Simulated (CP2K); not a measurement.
# PBE/TZV2P-MOLOPT-PBE-GTH (core potential) run of C2H2F2 (vinylidene fluoride)

What is the energy change on altering one bond length of C2H2F2 (vinylidene fluoride) at PBE/TZV2P-MOLOPT-PBE-GTH (core potential)? 

Program for the calculation: CP2K 2026.2.

1 further run of the same task is left out (set aside as unsound or not needed).

**Measured values to compare with.**

NIST CCCBDB quotes, for the gas: dipole moment 1.38 D.

How close the calculation comes is told below.

## 1. The system as given

The species is C2H2F2 (6 atoms), meant as a singlet with charge 0. SMILES: `C=C(F)F`. The shape is that of a PBE0-D4/def2-TZVP optimisation.

Bond lengths: C1–C2 1.315 Å, C2–F3 1.313 Å, C2–F4 1.313 Å, C1–H5 1.079 Å, C1–H6 1.079 Å. Angles: C1–C2–F3 125.2°, C1–C2–F4 125.2°, F3–C2–F4 109.6°, C2–C1–H5 119.7°, C2–C1–H6 119.7°, H5–C1–H6 120.6°.

## 2. A single-point energy at PBE/TZV2P-MOLOPT-PBE-GTH (core potential)

molecule.inp

```
&GLOBAL
   PROJECT_NAME molecule
   RUN_TYPE ENERGY
   PRINT_LEVEL MEDIUM
&END GLOBAL

&FORCE_EVAL
   METHOD QUICKSTEP
   &DFT
      BASIS_SET_FILE_NAME BASIS_MOLOPT_UZH
      POTENTIAL_FILE_NAME POTENTIAL_UZH
      CHARGE 0
      MULTIPLICITY 1
      &QS
         METHOD GPW
         EPS_DEFAULT 1.0E-10
      &END QS
      &MGRID
         CUTOFF 400
         REL_CUTOFF 50
         NGRIDS 4
      &END MGRID
      &POISSON
         PERIODIC NONE
         POISSON_SOLVER MULTIPOLE
      &END POISSON
      &SCF
         SCF_GUESS ATOMIC
         EPS_SCF 1.0E-06
         MAX_SCF 150
         ADDED_MOS 5
         &DIAGONALIZATION
            ALGORITHM STANDARD
         &END DIAGONALIZATION
         &MIXING
            METHOD BROYDEN_MIXING
            ALPHA 0.3
            NBUFFER 4
         &END MIXING
      &END SCF
      &XC
         &XC_FUNCTIONAL PBE
         &END XC_FUNCTIONAL
      &END XC
      &PRINT
         &MOMENTS
            PERIODIC F
            REFERENCE COM
            MAX_MOMENT 1
         &END MOMENTS
         &MO ON
            ENERGIES T
            OCCUPATION_NUMBERS T
            NDIGITS 6
            &EACH
               QS_SCF 0
            &END EACH
            ADD_LAST NUMERIC
         &END MO
         &HIRSHFELD OFF
         &END HIRSHFELD
      &END PRINT
   &END DFT
   &SUBSYS
      &CELL
         ABC [angstrom] 8.7 9.7 10.1
         PERIODIC NONE
      &END CELL
      &COORD
         C     -0.115900     0.471000    -0.544400
         C      0.105000    -0.394600     0.420100
         F     -0.454900    -0.363600     1.607600
         F      0.919200    -1.422100     0.343000
         H      0.394200     0.360600    -1.488400
         H     -0.805600     1.284800    -0.384200
      &END COORD
      &TOPOLOGY
         &CENTER_COORDINATES
         &END CENTER_COORDINATES
      &END TOPOLOGY
      &KIND C
         BASIS_SET TZV2P-MOLOPT-PBE-GTH-q4
         POTENTIAL GTH-PBE-q4
      &END KIND
      &KIND F
         BASIS_SET TZV2P-MOLOPT-PBE-GTH-q7
         POTENTIAL GTH-PBE-q7
      &END KIND
      &KIND H
         BASIS_SET TZV2P-MOLOPT-PBE-GTH-q1
         POTENTIAL GTH-PBE-q1
      &END KIND
   &END SUBSYS
&END FORCE_EVAL
```

Command:

```bash
$ OMP_NUM_THREADS=1 cp2k.psmp molecule.inp > molecule.out
```

What it wrote:

```text
CP2K| version string:                                       CP2K version 2026.2
[...]
 GLOBAL| Method name                                                        CP2K
[...]
 GLOBAL| Run type                                                         ENERGY
[...]
 DFT| Spin restricted Kohn-Sham (RKS) calculation                            RKS
 DFT| Multiplicity                                                             1
[...]
 DFT| Charge                                                                   0
[...]
 FUNCTIONAL| PBE:
 QS| Method:                                                                 GPW
[...]
 QS| Density cutoff [a.u.]:                                                200.0
[...]
 QS| Relative density cutoff [a.u.]:                                        25.0
[...]
                             - Atoms:                                          6
[...]
                             - Spherical basis functions:                    144
[...]
 Number of electrons:                                                         24
[...]
     1 NoMix/Diag. 0.30E+00    0.8     0.79788110       -60.9000619523 -6.09E+01
[...]
    25 Broy./Diag. 0.30E+00    0.9     0.00000029       -61.0189023270 -5.45E-08
  *** SCF run converged in    25 steps ***
[...]
  Overlap energy of the core charge distribution:               0.00000224750135
  Self energy of the core charge distribution:               -158.18259810757380
  Core Hamiltonian energy:                                     45.63283200656156
  Hartree energy:                                              65.03218261150856
  Exchange-correlation energy:                                -13.50132108499798
  Total energy:                                               -61.01890232700030
[...]
                     Mulliken Population Analysis
 #  Atom  Element  Kind  Atomic population                           Net charge
       1     C        1          4.023090                             -0.023090
       2     C        1          3.447795                              0.552205
       3     F        2          7.266809                             -0.266809
       4     F        2          7.267235                             -0.267235
       5     H        3          0.997592                              0.002408
       6     H        3          0.997480                              0.002520
 # Total charge                             24.000000                  0.000000
[...]
  Dipole moment [Debye]
    X= -0.1857993E+00 Y=  0.7233745E+00 Z= -0.8067652E+00  Total=      1.0993917
 ENERGY| Total FORCE_EVAL ( QS ) energy [hartree]            -61.018902327000298
[...]
```

It took 24 s on 1 thread of Arm Neoverse V2, shared host; peak memory 1 GiB.

## 3. The distorted shape at the same level

molecule.xyz

```xyz
6

C      0.052064     0.461700    -0.900636
C      0.272964    -0.403900     0.063864
F     -0.454900    -0.363600     1.607600
F      1.087164    -1.431400    -0.013236
H      0.562164     0.351300    -1.844636
H     -0.637636     1.275500    -0.740436
```

run.inp

```
&GLOBAL
 PROJECT_NAME run
 RUN_TYPE ENERGY
 PRINT_LEVEL MEDIUM
&END GLOBAL

&FORCE_EVAL
 METHOD QUICKSTEP
 &DFT
  BASIS_SET_FILE_NAME BASIS_MOLOPT_UZH
  POTENTIAL_FILE_NAME POTENTIAL_UZH
  &QS
   METHOD GPW
   EPS_DEFAULT 1.0E-10
  &END QS
  &MGRID
   CUTOFF 400
   REL_CUTOFF 50
   NGRIDS 4
  &END MGRID
  &POISSON
   PERIODIC NONE
   POISSON_SOLVER MULTIPOLE
  &END POISSON
  &SCF
   SCF_GUESS ATOMIC
   EPS_SCF 1.0E-06
   MAX_SCF 80
   ADDED_MOS 5
   &DIAGONALIZATION
    ALGORITHM STANDARD
   &END DIAGONALIZATION
   &MIXING
    METHOD DIRECT_P_MIXING
    ALPHA 0.4
   &END MIXING
  &END SCF
  &XC
   &XC_FUNCTIONAL PBE
   &END XC_FUNCTIONAL
  &END XC
  &PRINT
   &MOMENTS
    PERIODIC F
    REFERENCE COM
    MAX_MOMENT 1
   &END MOMENTS
   &MO ON
    ENERGIES T
    OCCUPATION_NUMBERS T
    NDIGITS 6
    &EACH
     QS_SCF 0
    &END EACH
    ADD_LAST NUMERIC
   &END MO
   &HIRSHFELD OFF
   &END HIRSHFELD
  &END PRINT
 &END DFT
 &SUBSYS
  &CELL
   ABC 8.7 9.7 10.5
   PERIODIC NONE
  &END CELL
  &TOPOLOGY
   COORD_FILE_NAME molecule.xyz
   COORD_FILE_FORMAT XYZ
   &CENTER_COORDINATES
   &END CENTER_COORDINATES
  &END TOPOLOGY
  &KIND C
   BASIS_SET TZV2P-MOLOPT-PBE-GTH-q4
   POTENTIAL GTH-PBE-q4
  &END KIND
  &KIND F
   BASIS_SET TZV2P-MOLOPT-PBE-GTH-q7
   POTENTIAL GTH-PBE-q7
  &END KIND
  &KIND H
   BASIS_SET TZV2P-MOLOPT-PBE-GTH-q1
   POTENTIAL GTH-PBE-q1
  &END KIND
 &END SUBSYS
&END FORCE_EVAL
```

Command:

```bash
$ OMP_NUM_THREADS=1 cp2k.psmp -i run.inp > run.out 2>&1
```

What it wrote:

```text
CP2K| version string:                                       CP2K version 2026.2
[...]
 GLOBAL| Method name                                                        CP2K
[...]
 GLOBAL| Run type                                                         ENERGY
[...]
 DFT| Spin restricted Kohn-Sham (RKS) calculation                            RKS
 DFT| Multiplicity                                                             1
[...]
 DFT| Charge                                                                   0
[...]
 FUNCTIONAL| PBE:
 QS| Method:                                                                 GPW
[...]
 QS| Density cutoff [a.u.]:                                                200.0
[...]
 QS| Relative density cutoff [a.u.]:                                        25.0
[...]
                             - Atoms:                                          6
[...]
                             - Spherical basis functions:                    144
[...]
 Number of electrons:                                                         24
[...]
     1 P_Mix/Diag. 0.40E+00    0.7     0.78084109       -60.7136363236 -6.07E+01
[...]
    17 DIIS/Diag.  0.94E-06    0.8     0.00000052       -60.9732297576  1.42E-13
  *** SCF run converged in    17 steps ***
[...]
  Overlap energy of the core charge distribution:               0.00000224069488
  Self energy of the core charge distribution:               -158.18259810757380
  Core Hamiltonian energy:                                     45.07801151246562
  Hartree energy:                                              65.47618338213415
  Exchange-correlation energy:                                -13.34482878527822
  Total energy:                                               -60.97322975755738
[...]
                     Mulliken Population Analysis
 #  Atom  Element  Kind  Atomic population                           Net charge
       1     C        1          3.985008                              0.014992
       2     C        1          3.494514                              0.505486
       3     F        2          7.346080                             -0.346080
       4     F        2          7.222379                             -0.222379
       5     H        3          0.983108                              0.016892
       6     H        3          0.968912                              0.031088
 # Total charge                             24.000000                  0.000000
[...]
  Dipole moment [Debye]
    X=  0.5293521E+00 Y=  0.8553067E+00 Z= -0.2595705E+01  Total=      2.7837826
 ENERGY| Total FORCE_EVAL ( QS ) energy [hartree]            -60.973229757557377
[...]
```

Run time: 14 s. Hardware: 1 thread of Arm Neoverse V2, shared host; peak memory 0.71 GiB.

## 4. What came out

At PBE/TZV2P-MOLOPT-PBE-GTH (core potential):

```
                                                         quantity         value
                                        first shape: total energy  -61.01890 Eh
                                       first shape: dipole moment        1.10 D
                                         first shape: HOMO energy      -6.47 eV
                                         first shape: LUMO energy      -0.59 eV
                                       first shape: HOMO–LUMO gap       5.88 eV
                                    distorted shape: total energy  -60.97323 Eh
                                   distorted shape: dipole moment        2.78 D
                                     distorted shape: HOMO energy      -7.25 eV
                                     distorted shape: LUMO energy      -2.70 eV
                                   distorted shape: HOMO–LUMO gap       4.55 eV
energy change with the C2–F3 bond stretched from 1.313 to 1.707 Å      1.243 eV
```

In words: With the C2–F3 bond stretched from 1.313 to 1.707 Å the energy rises by 1.24 eV (120 kJ/mol). The first shape isn't relaxed at this level, so the change isn't measured from a minimum. The measured dipole moment is 1.38 D (NIST CCCBDB); the computed value is 0.28 D (20 %) too low.
